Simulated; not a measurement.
**AlPH (quartet): PBE, r2SCAN, PBE0, B3LYP, wB97M-V, B2PLYP over vertical spin and charge gaps, cc-pVTZ**

Aim: run AlPH (quartet) with these functionals over vertical spin and charge gaps, and hold them against the top wave-function level at the same points.

The runs use an electronic-structure code, Gaussian basis; cc-pVTZ, all electrons in the functionals, frozen cores in the correlation of double hybrids and RPA.

The runs, in order: PBE, r2SCAN, PBE0, B3LYP, wB97M-V, B2PLYP, at charge 0, quartet; charge 0, doublet; charge 0, sextet; charge 1, triplet; charge 1, quintet.

15 further runs of the same task are left out: 10 for a known fault of the program, 5 set aside as unsound or not needed.

### 1 The geometry

The geometry is a PBE0/def2-TZVP stationary point (not a proven minimum).

3 atoms, charge 0, spin multiplicity 4.

Atoms are counted from 1 here; the program's logs count them from 0.

Bond lengths: Al1–P2 2.386 Å, Al1–H3 1.614 Å. Angles: P2–Al1–H3 114.3°.

No dispersion term is added; wB97M-V holds VV10 nonlocal correlation. B3LYP takes the VWN-RPA correlation.

The geometry shown and the zero of energy belong to the point charge 0, quartet. The yardstick, UCCSDT(Q), and other wave-function levels (R restricted, U unrestricted, valence and pair active spaces) come from earlier runs.

### 2 PBE, charge 0, quartet

Input file in.yaml:

```yaml
crystal:
  periodic: [false, false, false]
  atoms:
    - {symbol: Al, position_ang: [0.000000, -0.107696, 1.237712]}
    - {symbol: P, position_ang: [0.000000, 0.051009, -1.143237]}
    - {symbol: H, position_ang: [0.000000, 1.315423, 1.999097]}
basis:
  gaussian: {orbitals: cc-pVTZ}
magnetization: {spin_polarized: true, initial_magnetization: 3}
hamiltonian: {xc: {name: PBE}}
output: {orbitals: {seedname: orbitals}}
```

The run is started by

```bash
dft run in.yaml --threads 1 --pin off --events-out ev --progress --plain --max-ram 3968MiB --backend cpu
```

The program printed, cut to the lines that bear on the results:

```text
Functional definition: PBE
  name "PBE"
  cite "Perdew, Burke & Ernzerhof, Phys. Rev. Lett. 77, 3865 (1996) doi:10.1103/PhysRevLett.77.3865"
  parent pbe
[...]
598 factors; their error is unknown
[...]
mean field -15891.42474141 eV, -583.9990876522 hartree, gradient 4.7e-5 eV, S^2 3.755147; 6 other end points of the search recorded, 0 dependent functions left out
reference -15891.42477791 eV, -583.9990889936 hartree; 16, 13 occupied and 66, 69 virtual orbitals, 598 factors
Total energy: -15891.42477791 eV, -583.9990889936 hartree
```

Run time: 3 s. Hardware: 1 thread of AMD EPYC 7R13, shared host.

From the report: ⟨S²⟩ of the determinant 3.755 (pure quartet: 3.75).

### 3 PBE, charge 0, doublet

Edit in.yaml of step 2 so:

```diff
@@ -8,3 +8,3 @@
   gaussian: {orbitals: cc-pVTZ}
-magnetization: {spin_polarized: true, initial_magnetization: 3}
+magnetization: {spin_polarized: true, initial_magnetization: 1}
 hamiltonian: {xc: {name: PBE}}
```

Launched as before.

The program printed, cut to the lines that bear on the results:

```text
Functional definition: PBE
  name "PBE"
  cite "Perdew, Burke & Ernzerhof, Phys. Rev. Lett. 77, 3865 (1996) doi:10.1103/PhysRevLett.77.3865"
  parent pbe
[...]
598 factors; their error is unknown
[...]
mean field -15891.76223729 eV, -584.0114903972 hartree, gradient 1.7e-6 eV, S^2 1.251285; 14 other end points of the search recorded, 0 dependent functions left out
reference -15891.76227142 eV, -584.0114916515 hartree; 15, 14 occupied and 67, 68 virtual orbitals, 598 factors
Total energy: -15891.76227142 eV, -584.0114916515 hartree
```

It took 13 s on 1 thread of AMD EPYC 7R13, shared host.

From the report: ⟨S²⟩ of the determinant 1.251 (pure doublet: 0.75). The determinant is far from a pure spin state, so its energy mixes those of several spin states (harmless only where they are near-degenerate, as at dissociation).

From charge 0, quartet: -0.337 eV.

### 4 PBE, charge 0, sextet

Edit in.yaml of step 3 so:

```diff
@@ -8,3 +8,3 @@
   gaussian: {orbitals: cc-pVTZ}
-magnetization: {spin_polarized: true, initial_magnetization: 1}
+magnetization: {spin_polarized: true, initial_magnetization: 5}
 hamiltonian: {xc: {name: PBE}}
```

Launched as before.

The program printed, cut to the lines that bear on the results:

```text
Functional definition: PBE
  name "PBE"
  cite "Perdew, Burke & Ernzerhof, Phys. Rev. Lett. 77, 3865 (1996) doi:10.1103/PhysRevLett.77.3865"
  parent pbe
[...]
598 factors; their error is unknown
[...]
mean field -15887.93312484 eV, -583.8707731101 hartree, gradient 3.0e-5 eV, S^2 8.752470; 0 other end points of the search recorded, 0 dependent functions left out
reference -15887.93316344 eV, -583.8707745285 hartree; 17, 12 occupied and 65, 70 virtual orbitals, 598 factors
Total energy: -15887.93316344 eV, -583.8707745285 hartree
```

Run time: 1.3 s. Hardware: 1 thread of AMD EPYC 7R13, shared host.

From the report: ⟨S²⟩ of the determinant 8.752 (pure sextet: 8.75).

From charge 0, quartet: +3.492 eV.

### 5 PBE, charge 1, triplet

Edit in.yaml of step 4 so:

```diff
@@ -8,3 +8,4 @@
   gaussian: {orbitals: cc-pVTZ}
-magnetization: {spin_polarized: true, initial_magnetization: 5}
+total_charge: 1
+magnetization: {spin_polarized: true, initial_magnetization: 2}
 hamiltonian: {xc: {name: PBE}}
```

The command is unchanged.

The program printed, cut to the lines that bear on the results:

```text
Functional definition: PBE
  name "PBE"
  cite "Perdew, Burke & Ernzerhof, Phys. Rev. Lett. 77, 3865 (1996) doi:10.1103/PhysRevLett.77.3865"
  parent pbe
[...]
598 factors; their error is unknown
[...]
mean field -15884.02154432 eV, -583.7270251771 hartree, gradient 3.6e-5 eV, S^2 2.014776; 3 other end points of the search recorded, 0 dependent functions left out
reference -15884.02158072 eV, -583.7270265148 hartree; 15, 13 occupied and 67, 69 virtual orbitals, 598 factors
Total energy: -15884.02158072 eV, -583.7270265148 hartree
```

It took 2.1 s on 1 thread of AMD EPYC 7R13, shared host.

From the report: ⟨S²⟩ of the determinant 2.015 (pure triplet: 2.00).

From charge 0, quartet: +7.403 eV.

### 6 PBE, charge 1, quintet

Edit in.yaml of step 5 so:

```diff
@@ -9,3 +9,3 @@
 total_charge: 1
-magnetization: {spin_polarized: true, initial_magnetization: 2}
+magnetization: {spin_polarized: true, initial_magnetization: 4}
 hamiltonian: {xc: {name: PBE}}
```

The command is unchanged.

The program printed, cut to the lines that bear on the results:

```text
Functional definition: PBE
  name "PBE"
  cite "Perdew, Burke & Ernzerhof, Phys. Rev. Lett. 77, 3865 (1996) doi:10.1103/PhysRevLett.77.3865"
  parent pbe
[...]
598 factors; their error is unknown
[...]
mean field -15882.22143023 eV, -583.6608722046 hartree, gradient 3.2e-5 eV, S^2 6.004654; 0 other end points of the search recorded, 0 dependent functions left out
reference -15882.22146793 eV, -583.6608735902 hartree; 16, 12 occupied and 66, 70 virtual orbitals, 598 factors
Total energy: -15882.22146793 eV, -583.6608735902 hartree
```

Wall time 1.1 s (1 thread of AMD EPYC 7R13, shared host).

From the report: ⟨S²⟩ of the determinant 6.005 (pure quintet: 6.00).

From charge 0, quartet: +9.203 eV.

### 7 r2SCAN, charge 0, quartet

Input file in.yaml:

```yaml
crystal:
  periodic: [false, false, false]
  atoms:
    - {symbol: Al, position_ang: [0.000000, -0.107696, 1.237712]}
    - {symbol: P, position_ang: [0.000000, 0.051009, -1.143237]}
    - {symbol: H, position_ang: [0.000000, 1.315423, 1.999097]}
basis:
  gaussian: {orbitals: cc-pVTZ}
magnetization: {spin_polarized: true, initial_magnetization: 3}
hamiltonian: {xc: {name: r2SCAN}}
output: {forces: true}
```

Same command.

The program printed:

```text
Functional definition: r2SCAN
  name "r2SCAN"
  cite "Furness, Kaplan, Ning, Perdew & Sun, J. Phys. Chem. Lett. 11, 8208 (2020) doi:10.1021/acs.jpclett.0c02405"
  cite "Furness, Kaplan, Ning, Perdew & Sun, J. Phys. Chem. Lett. 11, 9248 (2020) doi:10.1021/acs.jpclett.0c03077"
  parent r2scan
  parameter k0 = 0.174
  parameter k1 = 0.065
  parameter a1 = 4.9479
  exchange = r2scan_x(k0 = k0, k1 = k1, a1 = a1)
  correlation = r2scan_c
598 factors; their error is unknown
mean field evaluation 1: about -15897.3400 eV, gradient 9.0e0 eV
mean field evaluation 2: about -15897.7498 eV, gradient 6.2e0 eV
mean field evaluation 4: about -15898.0955 eV, gradient 6.9e-1 eV
mean field evaluation 8: about -15898.0854 eV, gradient 3.0e-2 eV
mean field evaluation 16: about -15898.0854 eV, gradient 1.4e-4 eV
mean field -15898.08540623 eV, -584.2438625697 hartree, gradient 5.4e-5 eV, S^2 3.760722; 1 other end points of the search recorded, 0 dependent functions left out
the calculation of the forces begins
reference -15898.08542011 eV, -584.2438630798 hartree; 16, 13 occupied and 66, 69 virtual orbitals, 598 factors
Total energy: -15898.08542011 eV, -584.2438630798 hartree
Atom 0 at     0.000000    -0.107696     1.237712 Å, force    -0.000000    -0.045662     0.072996 eV/Å
Atom 1 at     0.000000     0.051009    -1.143237 Å, force    -0.000000     0.015766    -0.070480 eV/Å
Atom 2 at     0.000000     1.315423     1.999097 Å, force     0.000000     0.029896    -0.002516 eV/Å
Dipole moment:    -0.000000    -0.119842     0.118969 e Å
```

It took 3.7 s on 1 thread of AMD EPYC 7R13, shared host.

From the report: ⟨S²⟩ of the determinant 3.761 (pure quartet: 3.75).

### 8 r2SCAN, charge 0, doublet

Edit in.yaml of step 7 so:

```diff
@@ -8,4 +8,3 @@
   gaussian: {orbitals: cc-pVTZ}
-magnetization: {spin_polarized: true, initial_magnetization: 3}
+magnetization: {spin_polarized: true, initial_magnetization: 1}
 hamiltonian: {xc: {name: r2SCAN}}
-output: {forces: true}
```

Launched as before.

The program printed, cut to the lines that bear on the results:

```text
Functional definition: r2SCAN
  name "r2SCAN"
  cite "Furness, Kaplan, Ning, Perdew & Sun, J. Phys. Chem. Lett. 11, 8208 (2020) doi:10.1021/acs.jpclett.0c02405"
  cite "Furness, Kaplan, Ning, Perdew & Sun, J. Phys. Chem. Lett. 11, 9248 (2020) doi:10.1021/acs.jpclett.0c03077"
  parent r2scan
[...]
598 factors; their error is unknown
[...]
mean field -15898.35152980 eV, -584.2536424303 hartree, gradient 8.1e-6 eV, S^2 1.430222; 12 other end points of the search recorded, 0 dependent functions left out
reference -15898.35154358 eV, -584.2536429367 hartree; 15, 14 occupied and 67, 68 virtual orbitals, 598 factors
Total energy: -15898.35154358 eV, -584.2536429367 hartree
```

Wall time 30 s (1 thread of AMD EPYC 7R13, shared host).

From the report: ⟨S²⟩ of the determinant 1.430 (pure doublet: 0.75). The determinant is far from a pure spin state, so its energy mixes those of several spin states (harmless only where they are near-degenerate, as at dissociation).

From charge 0, quartet: -0.266 eV.

### 9 r2SCAN, charge 0, sextet

Edit in.yaml of step 8 so:

```diff
@@ -8,3 +8,4 @@
   gaussian: {orbitals: cc-pVTZ}
-magnetization: {spin_polarized: true, initial_magnetization: 1}
+magnetization: {spin_polarized: true, initial_magnetization: 5}
 hamiltonian: {xc: {name: r2SCAN}}
+output: {forces: true}
```

Same command.

The program printed:

```text
Functional definition: r2SCAN
  name "r2SCAN"
  cite "Furness, Kaplan, Ning, Perdew & Sun, J. Phys. Chem. Lett. 11, 8208 (2020) doi:10.1021/acs.jpclett.0c02405"
  cite "Furness, Kaplan, Ning, Perdew & Sun, J. Phys. Chem. Lett. 11, 9248 (2020) doi:10.1021/acs.jpclett.0c03077"
  parent r2scan
  parameter k0 = 0.174
  parameter k1 = 0.065
  parameter a1 = 4.9479
  exchange = r2scan_x(k0 = k0, k1 = k1, a1 = a1)
  correlation = r2scan_c
598 factors; their error is unknown
mean field evaluation 1: about -15893.6669 eV, gradient 9.1e0 eV
mean field evaluation 2: about -15889.7834 eV, gradient 1.9e1 eV
mean field evaluation 4: about -15894.6686 eV, gradient 8.3e-1 eV
mean field evaluation 8: about -15894.6762 eV, gradient 6.5e-2 eV
mean field evaluation 16: about -15894.6614 eV, gradient 9.4e-5 eV
mean field -15894.66135879 eV, -584.1180311471 hartree, gradient 2.6e-5 eV, S^2 8.755499; 0 other end points of the search recorded, 0 dependent functions left out
the calculation of the forces begins
reference -15894.66137292 eV, -584.1180316664 hartree; 17, 12 occupied and 65, 70 virtual orbitals, 598 factors
Total energy: -15894.66137292 eV, -584.1180316664 hartree
Atom 0 at     0.000000    -0.107696     1.237712 Å, force    -0.000000    -0.985890     2.089084 eV/Å
Atom 1 at     0.000000     0.051009    -1.143237 Å, force    -0.000000     0.454182    -1.816229 eV/Å
Atom 2 at     0.000000     1.315423     1.999097 Å, force     0.000000     0.531708    -0.272855 eV/Å
Dipole moment:    -0.000000     0.047610    -0.576321 e Å
```

Run time: 3.5 s. Hardware: 1 thread of AMD EPYC 7R13, shared host.

From the report: ⟨S²⟩ of the determinant 8.755 (pure sextet: 8.75).

From charge 0, quartet: +3.424 eV.

### 10 r2SCAN, charge 1, triplet

Edit in.yaml of step 9 so:

```diff
@@ -8,4 +8,4 @@
   gaussian: {orbitals: cc-pVTZ}
-magnetization: {spin_polarized: true, initial_magnetization: 5}
+total_charge: 1
+magnetization: {spin_polarized: true, initial_magnetization: 2}
 hamiltonian: {xc: {name: r2SCAN}}
-output: {forces: true}
```

The command is unchanged.

The program printed, cut to the lines that bear on the results:

```text
Functional definition: r2SCAN
  name "r2SCAN"
  cite "Furness, Kaplan, Ning, Perdew & Sun, J. Phys. Chem. Lett. 11, 8208 (2020) doi:10.1021/acs.jpclett.0c02405"
  cite "Furness, Kaplan, Ning, Perdew & Sun, J. Phys. Chem. Lett. 11, 9248 (2020) doi:10.1021/acs.jpclett.0c03077"
  parent r2scan
[...]
598 factors; their error is unknown
[...]
mean field -15890.50310666 eV, -583.9652181998 hartree, gradient 7.7e-6 eV, S^2 2.026963; 2 other end points of the search recorded, 0 dependent functions left out
reference -15890.50312149 eV, -583.9652187449 hartree; 15, 13 occupied and 67, 69 virtual orbitals, 598 factors
Total energy: -15890.50312149 eV, -583.9652187449 hartree
```

Run time: 4.4 s. Hardware: 1 thread of AMD EPYC 7R13, shared host.

From the report: ⟨S²⟩ of the determinant 2.027 (pure triplet: 2.00).

From charge 0, quartet: +7.582 eV.

### 11 r2SCAN, charge 1, quintet

Edit in.yaml of step 10 so:

```diff
@@ -9,3 +9,3 @@
 total_charge: 1
-magnetization: {spin_polarized: true, initial_magnetization: 2}
+magnetization: {spin_polarized: true, initial_magnetization: 4}
 hamiltonian: {xc: {name: r2SCAN}}
```

The command is unchanged.

The program printed, cut to the lines that bear on the results:

```text
Functional definition: r2SCAN
  name "r2SCAN"
  cite "Furness, Kaplan, Ning, Perdew & Sun, J. Phys. Chem. Lett. 11, 8208 (2020) doi:10.1021/acs.jpclett.0c02405"
  cite "Furness, Kaplan, Ning, Perdew & Sun, J. Phys. Chem. Lett. 11, 9248 (2020) doi:10.1021/acs.jpclett.0c03077"
  parent r2scan
[...]
598 factors; their error is unknown
[...]
mean field -15888.87813565 eV, -583.9055016169 hartree, gradient 4.8e-5 eV, S^2 6.010790; 0 other end points of the search recorded, 0 dependent functions left out
reference -15888.87815018 eV, -583.9055021509 hartree; 16, 12 occupied and 66, 70 virtual orbitals, 598 factors
Total energy: -15888.87815018 eV, -583.9055021509 hartree
```

Run time: 2.9 s. Hardware: 1 thread of AMD EPYC 7R13, shared host.

From the report: ⟨S²⟩ of the determinant 6.011 (pure quintet: 6.00).

From charge 0, quartet: +9.207 eV.

### 12 PBE0, charge 0, quartet

Edit in.yaml of step 11 so:

```diff
@@ -8,4 +8,4 @@
   gaussian: {orbitals: cc-pVTZ}
-total_charge: 1
-magnetization: {spin_polarized: true, initial_magnetization: 4}
-hamiltonian: {xc: {name: r2SCAN}}
+magnetization: {spin_polarized: true, initial_magnetization: 3}
+hamiltonian: {xc: {name: PBE0}}
+output: {forces: true, orbitals: {seedname: orbitals}}
```

The command is unchanged.

The program printed, cut to the lines that bear on the results:

```text
Functional definition: PBE0
  name "PBE0"
  cite "Adamo & Barone, J. Chem. Phys. 110, 6158 (1999) doi:10.1063/1.478522"
  cite "Perdew, Burke & Ernzerhof, Phys. Rev. Lett. 77, 3865 (1996) doi:10.1103/PhysRevLett.77.3865"
  parent pbe
[...]
629 factors; their error is unknown
[...]
mean field -15892.92188138 eV, -584.0541065314 hartree, gradient 1.7e-5 eV, S^2 3.757661; 1 other end points of the search recorded, 0 dependent functions left out
[...]
reference -15892.92190884 eV, -584.0541075404 hartree; 16, 13 occupied and 66, 69 virtual orbitals, 629 factors
Total energy: -15892.92190884 eV, -584.0541075404 hartree
Atom 0 at     0.000000    -0.107696     1.237712 Å, force    -0.000000    -0.037256     0.030322 eV/Å
Atom 1 at     0.000000     0.051009    -1.143237 Å, force    -0.000000     0.003220    -0.048561 eV/Å
Atom 2 at     0.000000     1.315423     1.999097 Å, force     0.000000     0.034035     0.018239 eV/Å
Dipole moment:    -0.000000    -0.114370     0.119754 e Å
```

It took 1.9 s on 1 thread of AMD EPYC 7R13, shared host.

From the report: ⟨S²⟩ of the determinant 3.758 (pure quartet: 3.75).

### 13 PBE0, charge 0, doublet

Edit in.yaml of step 12 so:

```diff
@@ -8,4 +8,4 @@
   gaussian: {orbitals: cc-pVTZ}
-magnetization: {spin_polarized: true, initial_magnetization: 3}
+magnetization: {spin_polarized: true, initial_magnetization: 1}
 hamiltonian: {xc: {name: PBE0}}
-output: {forces: true, orbitals: {seedname: orbitals}}
+output: {orbitals: {seedname: orbitals}}
```

Launched as before.

The program printed, cut to the lines that bear on the results:

```text
Functional definition: PBE0
  name "PBE0"
  cite "Adamo & Barone, J. Chem. Phys. 110, 6158 (1999) doi:10.1063/1.478522"
  cite "Perdew, Burke & Ernzerhof, Phys. Rev. Lett. 77, 3865 (1996) doi:10.1103/PhysRevLett.77.3865"
  parent pbe
[...]
629 factors; their error is unknown
[...]
mean field -15893.15047430 eV, -584.0625071663 hartree, gradient 1.9e-6 eV, S^2 1.453272; 11 other end points of the search recorded, 0 dependent functions left out
reference -15893.15050037 eV, -584.0625081244 hartree; 15, 14 occupied and 67, 68 virtual orbitals, 629 factors
Total energy: -15893.15050037 eV, -584.0625081244 hartree
```

Run time: 14 s. Hardware: 1 thread of AMD EPYC 7R13, shared host.

From the report: ⟨S²⟩ of the determinant 1.453 (pure doublet: 0.75). The determinant is far from a pure spin state, so its energy mixes those of several spin states (harmless only where they are near-degenerate, as at dissociation).

From charge 0, quartet: -0.229 eV.

### 14 PBE0, charge 0, sextet

Edit in.yaml of step 13 so:

```diff
@@ -8,4 +8,4 @@
   gaussian: {orbitals: cc-pVTZ}
-magnetization: {spin_polarized: true, initial_magnetization: 1}
+magnetization: {spin_polarized: true, initial_magnetization: 5}
 hamiltonian: {xc: {name: PBE0}}
-output: {orbitals: {seedname: orbitals}}
+output: {forces: true, orbitals: {seedname: orbitals}}
```

Same command.

The program printed, cut to the lines that bear on the results:

```text
Functional definition: PBE0
  name "PBE0"
  cite "Adamo & Barone, J. Chem. Phys. 110, 6158 (1999) doi:10.1063/1.478522"
  cite "Perdew, Burke & Ernzerhof, Phys. Rev. Lett. 77, 3865 (1996) doi:10.1103/PhysRevLett.77.3865"
  parent pbe
[...]
629 factors; their error is unknown
[...]
mean field -15889.39876981 eV, -583.9246345691 hartree, gradient 2.3e-5 eV, S^2 8.754368; 0 other end points of the search recorded, 0 dependent functions left out
[...]
reference -15889.39879865 eV, -583.9246356291 hartree; 17, 12 occupied and 65, 70 virtual orbitals, 629 factors
Total energy: -15889.39879865 eV, -583.9246356291 hartree
Atom 0 at     0.000000    -0.107696     1.237712 Å, force     0.000000    -0.951332     2.200210 eV/Å
Atom 1 at     0.000000     0.051009    -1.143237 Å, force     0.000000     0.461941    -1.901212 eV/Å
Atom 2 at     0.000000     1.315423     1.999097 Å, force    -0.000000     0.489391    -0.298998 eV/Å
Dipole moment:    -0.000000     0.056607    -0.595165 e Å
```

Run time: 1.8 s. Hardware: 1 thread of AMD EPYC 7R13, shared host.

From the report: ⟨S²⟩ of the determinant 8.754 (pure sextet: 8.75).

From charge 0, quartet: +3.523 eV.

(Continued in part 2 of 3.)
